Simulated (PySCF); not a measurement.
# CH (SMILES [CH]) at UB3LYP/6-31G(d) (spherical functions)

What is the vertical doublet–quartet gap of CH at UB3LYP/6-31G* (spherical functions)? The job is set up through a Python script.

Program for the calculation: PySCF 2.14.0.

8 further runs of the same task are left out: 8 set aside as unsound or not needed.

**1. The structure to begin with**

The species is CH (2 atoms), meant as a doublet with charge 0. As SMILES, `[CH]`. The coordinates come from a PBE0-D4/def2-TZVP relaxation.

Bond lengths: C1–H2 1.122 Å.

**2. A single-point energy at UB3LYP/6-31G(d) (spherical functions)**

The input, input.py:

```python
from pyscf import gto, dft

mol = gto.Mole()
mol.atom = '''
C      0.000000     0.000000    -0.007672
H      0.000000     0.000000     2.113470
'''
mol.spin = 1
mol.max_memory = 1860
mol.basis = '6-31g*'
mol.unit = 'bohr'
mol.verbose = 4
mol.build()

mf = dft.UKS(mol)
mf.xc = 'b3lyp'
mf.conv_tol = 1e-10
mf.grids.level = 5
mf.kernel()
if not mf.converged:
    mf = mf.newton().run(mf.mo_coeff, mf.mo_occ)

e_final = mf.e_tot
print('Final energy', e_final)
```

On the command line:

```console
OMP_NUM_THREADS=1 python input.py
```

The program printed:

```text
PySCF version 2.14.0

[INPUT] num. atoms = 2
[INPUT] num. electrons = 7
[INPUT] charge = 0
[INPUT] spin (= nelec alpha-beta = 2S) = 1
[INPUT] symmetry False subgroup None
[INPUT] Mole.unit = bohr
[INPUT] Symbol           X                Y                Z      unit          X                Y                Z       unit  Magmom
[INPUT]  1 C      0.000000000000   0.000000000000  -0.004059847562 AA    0.000000000000   0.000000000000  -0.007672000000 Bohr   0.0
[INPUT]  2 H      0.000000000000   0.000000000000   1.118400159963 AA    0.000000000000   0.000000000000   2.113470000000 Bohr   0.0

nuclear repulsion = 2.82866493615232
number of shells = 8
number of NR pGTOs = 31
number of NR cGTOs = 16
basis = 6-31g*
ecp = {}

******** <class 'pyscf.dft.uks.UKS'> ********
method = UKS
initial guess = minao
damping factor = 0
level_shift factor = 0
DIIS = <class 'pyscf.scf.diis.CDIIS'>
diis_start_cycle = 1
diis_space = 8
diis_damp = 0
SCF conv_tol = 1e-10
SCF conv_tol_grad = None
SCF max_cycles = 50
direct_scf = True
direct_scf_tol = 1e-13
number electrons alpha = 4  beta = 3
XC library pyscf.dft.libxc version 7.0.0
    S. Lehtola, C. Steigemann, M. J.T. Oliveira, and M. A.L. Marques.,  SoftwareX 7, 1–5 (2018)
XC functionals = b3lyp
    P. J. Stephens, F. J. Devlin, C. F. Chabalowski, and M. J. Frisch.,  J. Phys. Chem. 98, 11623 (1994)
radial grids:
    Treutler-Ahlrichs [JCP 102, 346 (1995); DOI:10.1063/1.469408] (M4) radial grids

becke partition: Becke, JCP 88, 2547 (1988); DOI:10.1063/1.454033
pruning grids: <function nwchem_prune>
grids dens level: 5
symmetrized grids: False
atomic radii adjust function: <function treutler_atomic_radii_adjust>
small_rho_cutoff = 0
Set gradient conv threshold to 1e-05
tot grids = 66520
init E= -38.3454137620848

[... the frontier-level lines of each cycle are left out ...]


cycle= 1 E= -38.4726775461669  delta_E= -0.127  |g|= 0.0855  |ddm|= 0.904
cycle= 2 E= -38.4770494590089  delta_E= -0.00437  |g|= 0.03  |ddm|= 0.144
cycle= 3 E= -38.4775738488177  delta_E= -0.000524  |g|= 0.00946  |ddm|= 0.0483
cycle= 4 E= -38.4776382522809  delta_E= -6.44e-05  |g|= 0.00238  |ddm|= 0.0197
cycle= 5 E= -38.4776424483023  delta_E= -4.2e-06  |g|= 0.000273  |ddm|= 0.0047
cycle= 6 E= -38.477642558435  delta_E= -1.1e-07  |g|= 6.27e-05  |ddm|= 0.000635
cycle= 7 E= -38.4776425659768  delta_E= -7.54e-09  |g|= 1.14e-05  |ddm|= 0.000249
cycle= 8 E= -38.4776425662728  delta_E= -2.96e-10  |g|= 9.74e-07  |ddm|= 6.85e-05
cycle= 9 E= -38.4776425662746  delta_E= -1.79e-12  |g|= 1.85e-07  |ddm|= 5.51e-06
Extra cycle  E= -38.4776425662749  delta_E= -2.84e-13  |g|= 1.72e-07  |ddm|= 1.05e-06
converged SCF energy = -38.4776425662749  <S^2> = 0.75214653  2S+1 = 2.0021454
Final energy -38.47764256627492
```

Wall time 1.8 s (1 thread of Arm Neoverse V1, shared host); peak memory 0.17 GiB.

**3. The quartet, same level**

The input, run.py:

```python
from pyscf import gto, dft

system = gto.M(
    atom='''
C        0.000000       0.000000      -0.004060
H        0.000000       0.000000       1.118400
''',
    verbose=3,
    charge=0,
    spin=3,
    max_memory=1860,
    basis='6-31g*',
)

ks = dft.UKS(system, xc='b3lyp')
ks.grids.level = 5
ks.conv_tol = 1e-10
ks.kernel()
if not ks.converged:
    ks = ks.newton().run(ks.mo_coeff, ks.mo_occ)

energy = ks.e_tot
print('E = %.10f Eh' % energy)
```

On the command line:

```console
OMP_NUM_THREADS=1 python run.py
```

The program printed:

```text
WARN: HOMO -0.150371375206855 >= LUMO -0.286384337489307

converged SCF energy = -38.445085452402  <S^2> = 3.751247  2S+1 = 4.0006235
E = -38.4450854524 Eh
```

It took 1.8 s on 1 thread of Arm Neoverse V1, shared host; peak memory 0.17 GiB.

**4. What came out**

At UB3LYP/6-31G* (spherical functions):

| quantity | value |
| --- | --- |
| doublet: total energy | -38.47764 Eh |
| doublet: dipole moment | 1.41 D |
| doublet: HOMO energy (highest over α and β) | -6.68 eV |
| doublet: LUMO energy (lowest over α and β) | -3.59 eV |
| doublet: ⟨S²⟩ | 0.752 |
| quartet: total energy | -38.44509 Eh |
| quartet: dipole moment | 0.76 D |
| quartet: HOMO energy (highest over α and β) | -6.74 eV |
| quartet: LUMO energy (lowest over α and β) | -4.15 eV |
| quartet: ⟨S²⟩ | 3.751 |
| vertical energy of the quartet above the doublet | 0.886 eV |

In words: At this shape the quartet lies 0.89 eV (85.5 kJ/mol) above the doublet.
